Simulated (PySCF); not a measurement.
# SF5 radical: a look at the electrons, part 3 of 3

Aim: take SF5 radical and analyse its density (charges, bond critical points, surface potential), see where an electron leaves and enters and measure its response to a uniform field.

PySCF 2.14.0; Gaussian basis, gas phase. Earlier steps stand in the parts before.

## Step 5: Response to an electric field (wB97X/cc-pvtz)

The input, input.py:

```python
import numpy as np
from pyscf import gto, scf, dft
from pyscf.scf import atom_ks, atom_hf
from scipy.linalg import block_diag

def solve(mol, dm0=None, hcore=None):
    mf = (dft.UKS if mol.spin else dft.RKS)(mol, xc='wb97x')
    mf.grids.level = 3
    mf = mf.density_fit(auxbasis='def2-universal-jkfit')
    mf.conv_tol, mf.max_cycle = 1e-8, 80
    if hcore is not None:
        mf.get_hcore = lambda *args: hcore
    mf.kernel(dm0)
    if not mf.converged:
        mf = mf.newton().run(mf.mo_coeff, mf.mo_occ, max_cycle=30)
    assert mf.converged, 'SCF not converged'
    return mf

mol = gto.M(atom='''
F     -1.25894    -1.13936    -0.27390
S     -0.00027    -0.00012    -0.19271
F     -1.14024     1.25777    -0.27534
F      1.13901    -1.25880    -0.27574
F      0.00220     0.00146     1.44410
F      1.25845     1.13914    -0.27652
''', basis='cc-pvtz', charge=0, spin=1, verbose=4)
field = np.array([-0.002, -0.0, -0.0])  # atomic units
mol.set_common_orig(mol.atom_charges() @ mol.atom_coords() / mol.atom_charges().sum())
mf = solve(mol)
out = dict(dm0=mf.make_rdm1(), d0=mf.dip_moment(unit='AU'), e0=mf.e_tot)
for name, sign in (('p', 1), ('m', -1)):
    h = mf.get_hcore() + sign * np.einsum('x,xij->ij', field, mol.intor('int1e_r'))
    mi = solve(mol, mf.make_rdm1(), h)
    out.update({'dm' + name: mi.make_rdm1(), 'd' + name: mi.dip_moment(unit='AU'), 'e' + name: mi.e_tot})
# spherically averaged free atoms, for the promolecule
atm = atom_ks.get_atm_nrks(mol, xc='wb97x')
pro = block_diag(*[(atm[a[0]][2] * atm[a[0]][3]) @ atm[a[0]][2].T for a in mol._atom])
np.savez('result.npz', pro=pro, **out)
```

On the command line:

```sh
> OMP_NUM_THREADS=1 python input.py
```

The log of the run:

```text
[ENV] PYSCF_TMPDIR <dir>
[ENV] PYSCF_MAX_MEMORY 1650
[INPUT] verbose = 4
[INPUT] num. atoms = 6
[INPUT] num. electrons = 61
[INPUT] charge = 0
[INPUT] spin (= nelec alpha-beta = 2S) = 1
[INPUT] symmetry False subgroup None
[INPUT] Mole.unit = angstrom
[INPUT] Symbol           X                Y                Z      unit          X                Y                Z       unit  Magmom
[INPUT]  1 F     -1.258940000000  -1.139360000000  -0.273900000000 AA   -2.379051807260  -2.153078357284  -0.517595985518 Bohr   0.0
[INPUT]  2 S     -0.000270000000  -0.000120000000  -0.192710000000 AA   -0.000510226054  -0.000226767135  -0.364169121465 Bohr   0.0
[INPUT]  3 F     -1.140240000000   1.257770000000  -0.275340000000 AA   -2.154741316274   2.376840827694  -0.520317191138 Bohr   0.0
[INPUT]  4 F      1.139010000000  -1.258800000000  -0.275740000000 AA    2.152416953141  -2.378787245602  -0.521073081588 Bohr   0.0
[INPUT]  5 F      0.002200000000   0.001460000000   1.444100000000 AA    0.004157397474   0.002759000142   2.728953496484 Bohr   0.0
[INPUT]  6 F      1.258450000000   1.139140000000  -0.276520000000 AA    2.378125841459   2.152662617537  -0.522547067965 Bohr   0.0

nuclear repulsion = 393.501720782141
number of shells = 54
number of NR pGTOs = 269
number of NR cGTOs = 184
basis = cc-pvtz
ecp = {}

******** <class 'pyscf.df.df_jk.DFUKS'> ********
method = DFUKS
initial guess = minao
damping factor = 0
level_shift factor = 0
DIIS = <class 'pyscf.scf.diis.CDIIS'>
diis_start_cycle = 1
diis_space = 8
diis_damp = 0
SCF conv_tol = 1e-08
SCF conv_tol_grad = None
SCF max_cycles = 80
direct_scf = False
number electrons alpha = 31  beta = 30
XC library pyscf.dft.libxc version 7.0.0
    S. Lehtola, C. Steigemann, M. J.T. Oliveira, and M. A.L. Marques.,  SoftwareX 7, 1–5 (2018)
XC functionals = wb97x
    J.-D. Chai and M. Head-Gordon.,  J. Chem. Phys. 128, 084106 (2008)
radial grids:
    Treutler-Ahlrichs [JCP 102, 346 (1995); DOI:10.1063/1.469408] (M4) radial grids

becke partition: Becke, JCP 88, 2547 (1988); DOI:10.1063/1.454033
pruning grids: <function nwchem_prune at 0x71b7ec38f600>
grids dens level: 3
symmetrized grids: False
atomic radii adjust function: <function treutler_atomic_radii_adjust at 0x71b7ec38fba0>
small_rho_cutoff = 0
Set gradient conv threshold to 0.0001
tot grids = 90192
******** <class 'pyscf.df.df.DF'> ********
auxbasis = def2-universal-jkfit
******** <class 'pyscf.df.df.DF'> ********
auxbasis = auxmol.basis = def2-universal-jkfit
init E= -897.934830389362
[... the frontier-level lines of each cycle are left out ...]


cycle= 1 E= -897.038870255305  delta_E= 0.896  |g|= 0.943  |ddm|= 1.55
cycle= 2 E= -896.852594885731  delta_E= 0.186  |g|= 1.32  |ddm|= 1.01
cycle= 3 E= -897.368731137799  delta_E= -0.516  |g|= 0.0495  |ddm|= 0.479
cycle= 4 E= -897.369916738985  delta_E= -0.00119  |g|= 0.0271  |ddm|= 0.045
cycle= 5 E= -897.370258193796  delta_E= -0.000341  |g|= 0.0124  |ddm|= 0.0254
cycle= 6 E= -897.370359209965  delta_E= -0.000101  |g|= 0.00465  |ddm|= 0.013
cycle= 7 E= -897.370397083704  delta_E= -3.79e-05  |g|= 0.00115  |ddm|= 0.0126
cycle= 8 E= -897.370400897073  delta_E= -3.81e-06  |g|= 0.000458  |ddm|= 0.00422
cycle= 9 E= -897.370401441721  delta_E= -5.45e-07  |g|= 0.000176  |ddm|= 0.00145
cycle= 10 E= -897.370401531283  delta_E= -8.96e-08  |g|= 5.35e-05  |ddm|= 0.000654
cycle= 11 E= -897.370401534435  delta_E= -3.15e-09  |g|= 4.36e-05  |ddm|= 0.000105
Extra cycle  E= -897.370401534342  delta_E= 9.35e-11  |g|= 5.62e-05  |ddm|= 4.18e-05
converged SCF energy = -897.370401534342  <S^2> = 0.75791228  2S+1 = 2.0078967
Dipole moment(X, Y, Z, A.U.): -0.00094, -0.00022, -0.13432

******** <class 'pyscf.df.df_jk.DFUKS'> ********
method = DFUKS
initial guess = minao
damping factor = 0
level_shift factor = 0
DIIS = <class 'pyscf.scf.diis.CDIIS'>
diis_start_cycle = 1
diis_space = 8
diis_damp = 0
SCF conv_tol = 1e-08
SCF conv_tol_grad = None
SCF max_cycles = 80
direct_scf = False
number electrons alpha = 31  beta = 30
XC library pyscf.dft.libxc version 7.0.0
    S. Lehtola, C. Steigemann, M. J.T. Oliveira, and M. A.L. Marques.,  SoftwareX 7, 1–5 (2018)
XC functionals = wb97x
    J.-D. Chai and M. Head-Gordon.,  J. Chem. Phys. 128, 084106 (2008)
radial grids:
    Treutler-Ahlrichs [JCP 102, 346 (1995); DOI:10.1063/1.469408] (M4) radial grids

becke partition: Becke, JCP 88, 2547 (1988); DOI:10.1063/1.454033
pruning grids: <function nwchem_prune at 0x71b7ec38f600>
grids dens level: 3
symmetrized grids: False
atomic radii adjust function: <function treutler_atomic_radii_adjust at 0x71b7ec38fba0>
small_rho_cutoff = 0
Overwritten attributes  get_hcore  of <class 'pyscf.df.df_jk.DFUKS'>
Set gradient conv threshold to 0.0001
tot grids = 90192
******** <class 'pyscf.df.df.DF'> ********
auxbasis = def2-universal-jkfit
******** <class 'pyscf.df.df.DF'> ********
auxbasis = auxmol.basis = def2-universal-jkfit
init E= -897.370403424001
cycle= 1 E= -897.370451751155  delta_E= -4.83e-05  |g|= 0.00752  |ddm|= 0.0148
...
cycle= 4 E= -897.370469645972  delta_E= -2.3e-07  |g|= 0.000202  |ddm|= 0.00074
cycle= 5 E= -897.370469722159  delta_E= -7.62e-08  |g|= 7.79e-05  |ddm|= 0.000464
cycle= 6 E= -897.370469735681  delta_E= -1.35e-08  |g|= 4.06e-05  |ddm|= 0.000181
cycle= 7 E= -897.370469737742  delta_E= -2.06e-09  |g|= 2.05e-05  |ddm|= 6.24e-05
Extra cycle  E= -897.370469738104  delta_E= -3.62e-10  |g|= 2.17e-05  |ddm|= 2.74e-05
converged SCF energy = -897.370469738104  <S^2> = 0.75791261  2S+1 = 2.007897
Dipole moment(X, Y, Z, A.U.): -0.06720, -0.00022, -0.13431

******** <class 'pyscf.df.df_jk.DFUKS'> ********
method = DFUKS
initial guess = minao
damping factor = 0
level_shift factor = 0
DIIS = <class 'pyscf.scf.diis.CDIIS'>
diis_start_cycle = 1
diis_space = 8
diis_damp = 0
SCF conv_tol = 1e-08
SCF conv_tol_grad = None
SCF max_cycles = 80
direct_scf = False
number electrons alpha = 31  beta = 30
XC library pyscf.dft.libxc version 7.0.0
    S. Lehtola, C. Steigemann, M. J.T. Oliveira, and M. A.L. Marques.,  SoftwareX 7, 1–5 (2018)
XC functionals = wb97x
    J.-D. Chai and M. Head-Gordon.,  J. Chem. Phys. 128, 084106 (2008)
radial grids:
    Treutler-Ahlrichs [JCP 102, 346 (1995); DOI:10.1063/1.469408] (M4) radial grids

becke partition: Becke, JCP 88, 2547 (1988); DOI:10.1063/1.454033
pruning grids: <function nwchem_prune at 0x71b7ec38f600>
grids dens level: 3
symmetrized grids: False
atomic radii adjust function: <function treutler_atomic_radii_adjust at 0x71b7ec38fba0>
small_rho_cutoff = 0
Set gradient conv threshold to 0.0001
tot grids = 90192
******** <class 'pyscf.df.df.DF'> ********
auxbasis = def2-universal-jkfit
******** <class 'pyscf.df.df.DF'> ********
auxbasis = auxmol.basis = def2-universal-jkfit
init E= -897.370399644682
cycle= 1 E= -897.370448138822  delta_E= -4.85e-05  |g|= 0.00742  |ddm|= 0.0147
cycle= 2 E= -897.370440944951  delta_E= 7.19e-06  |g|= 0.0095  |ddm|= 0.00665
cycle= 3 E= -897.370465403428  delta_E= -2.45e-05  |g|= 0.00045  |ddm|= 0.0036
cycle= 4 E= -897.370465633547  delta_E= -2.3e-07  |g|= 0.000202  |ddm|= 0.00074
cycle= 5 E= -897.370465709744  delta_E= -7.62e-08  |g|= 7.79e-05  |ddm|= 0.000464
cycle= 6 E= -897.370465723271  delta_E= -1.35e-08  |g|= 4.06e-05  |ddm|= 0.000181
cycle= 7 E= -897.37046572533  delta_E= -2.06e-09  |g|= 2.06e-05  |ddm|= 6.24e-05
Extra cycle  E= -897.370465725691  delta_E= -3.61e-10  |g|= 2.18e-05  |ddm|= 2.75e-05
converged SCF energy = -897.370465725691  <S^2> = 0.75791303  2S+1 = 2.0078974
Dipole moment(X, Y, Z, A.U.):  0.06519, -0.00022, -0.13430
Spherically averaged atomic KS for {'F', 'S'}

******** <class 'pyscf.scf.atom_ks.AtomSphAverageRKS'> ********
method = AtomSphAverageRKS
initial guess = vsap
damping factor = 0
level_shift factor = 0
diis_start_cycle = 1
diis_space = 12
SCF conv_tol = 1e-09
SCF conv_tol_grad = None
SCF max_cycles = 50
direct_scf = True
direct_scf_tol = 1e-13
XC library pyscf.dft.libxc version 7.0.0
    S. Lehtola, C. Steigemann, M. J.T. Oliveira, and M. A.L. Marques.,  SoftwareX 7, 1–5 (2018)
XC functionals = wb97x
    J.-D. Chai and M. Head-Gordon.,  J. Chem. Phys. 128, 084106 (2008)
radial grids:
    Treutler-Ahlrichs [JCP 102, 346 (1995); DOI:10.1063/1.469408] (M4) radial grids

becke partition: Becke, JCP 88, 2547 (1988); DOI:10.1063/1.454033
pruning grids: <function nwchem_prune at 0x71b7ec38f600>
grids dens level: 3
symmetrized grids: False
atomic radii adjust function: <function treutler_atomic_radii_adjust at 0x71b7ec38fba0>
User specified grid scheme (100, 434)
small_rho_cutoff = 0
Set gradient conv threshold to 3.16228e-05
tot grids = 25232
init E= 293.946673921735
cycle= 1 E= 293.943214502852  delta_E= -0.00346  |g|=    0  |ddm|= 0.0988
cycle= 2 E= 293.943093303102  delta_E= -0.000121  |g|=    0  |ddm|= 0.0252
cycle= 3 E= 293.942942784729  delta_E= -0.000151  |g|=    0  |ddm|= 0.0141
cycle= 4 E= 293.942940677124  delta_E= -2.11e-06  |g|=    0  |ddm|= 0.00368
cycle= 5 E= 293.942937856509  delta_E= -2.82e-06  |g|=    0  |ddm|= 0.00187
cycle= 6 E= 293.942937826037  delta_E= -3.05e-08  |g|=    0  |ddm|= 0.000447
cycle= 7 E= 293.942937785109  delta_E= -4.09e-08  |g|=    0  |ddm|= 0.000225
cycle= 8 E= 293.942937784673  delta_E= -4.36e-10  |g|=    0  |ddm|= 5.37e-05
Extra cycle  E= 293.942937784421  delta_E= -2.52e-10  |g|=    0  |ddm|= 4.1e-05
Atomic HF for atom  F  converged. SCF energy = 293.942937784421

******** <class 'pyscf.scf.atom_ks.AtomSphAverageRKS'> ********
method = AtomSphAverageRKS
initial guess = vsap
damping factor = 0
level_shift factor = 0
diis_start_cycle = 1
diis_space = 12
SCF conv_tol = 1e-09
SCF conv_tol_grad = None
SCF max_cycles = 50
direct_scf = True
direct_scf_tol = 1e-13
XC library pyscf.dft.libxc version 7.0.0
    S. Lehtola, C. Steigemann, M. J.T. Oliveira, and M. A.L. Marques.,  SoftwareX 7, 1–5 (2018)
XC functionals = wb97x
    J.-D. Chai and M. Head-Gordon.,  J. Chem. Phys. 128, 084106 (2008)
radial grids:
    Treutler-Ahlrichs [JCP 102, 346 (1995); DOI:10.1063/1.469408] (M4) radial grids

becke partition: Becke, JCP 88, 2547 (1988); DOI:10.1063/1.454033
pruning grids: <function nwchem_prune at 0x71b7ec38f600>
grids dens level: 3
symmetrized grids: False
atomic radii adjust function: <function treutler_atomic_radii_adjust at 0x71b7ec38fba0>
User specified grid scheme (100, 434)
small_rho_cutoff = 0
Set gradient conv threshold to 3.16228e-05
tot grids = 23744
init E= -4.38806143818994
cycle= 1 E= -4.39173341740724  delta_E= -0.00367  |g|=    0  |ddm|= 0.159
cycle= 2 E= -4.39184876171868  delta_E= -0.000115  |g|=    0  |ddm|= 0.0277
cycle= 3 E= -4.3918621476526  delta_E= -1.34e-05  |g|=    0  |ddm|= 0.00906
cycle= 4 E= -4.39186435863218  delta_E= -2.21e-06  |g|=    0  |ddm|= 0.00361
cycle= 5 E= -4.39186473893392  delta_E= -3.8e-07  |g|=    0  |ddm|= 0.0015
cycle= 6 E= -4.39186480466128  delta_E= -6.57e-08  |g|=    0  |ddm|= 0.000624
cycle= 7 E= -4.39186481603008  delta_E= -1.14e-08  |g|=    0  |ddm|= 0.000259
cycle= 8 E= -4.39186481828744  delta_E= -2.26e-09  |g|=    0  |ddm|= 5.9e-05
cycle= 9 E= -4.3918648182883  delta_E= -8.53e-13  |g|=    0  |ddm|= 3.43e-05
Extra cycle  E= -4.39186481838766  delta_E= -9.94e-11  |g|=    0  |ddm|= 2.42e-05
Atomic HF for atom  S  converged. SCF energy = -4.39186481838766
```

Wall time 78 s (1 thread of Intel Xeon Platinum 8259CL at 2.50GHz (Skylake/Cascade Lake), shared host); peak memory 0.91 GiB.

## Step 6: What the saved matrices give

Change of the density in a field of 0.10 V/Å.

The induced dipole is 0.17 D (along the field); α along this axis, from the fields in both directions, is 33 bohr³ (4.9 Å³).

Electrons gather most on F4 and F6 alike (Hirshfeld charge changes by −0.005 e) and leave F1 and F3 alike most (+0.005 e); 0.017 electrons are displaced in all.

## Step 7: Summary of results

This closing draws on all 3 parts.

```
                                      quantity            value
                 dipole moment (TPSS/def2-svp)           0.39 D
                    HOMO, LUMO (TPSS/def2-svp)  -7.88, -6.46 eV
polarisability along the field (wB97X/cc-pvtz)       33.1 bohr³
```

**Reading.** At TPSS/def2-svp: The highest Hirshfeld charge is on S2 (+0.61 e), the lowest on F1, F3, F4 and F6 (−0.13 e). The geometry was not optimised at these levels.
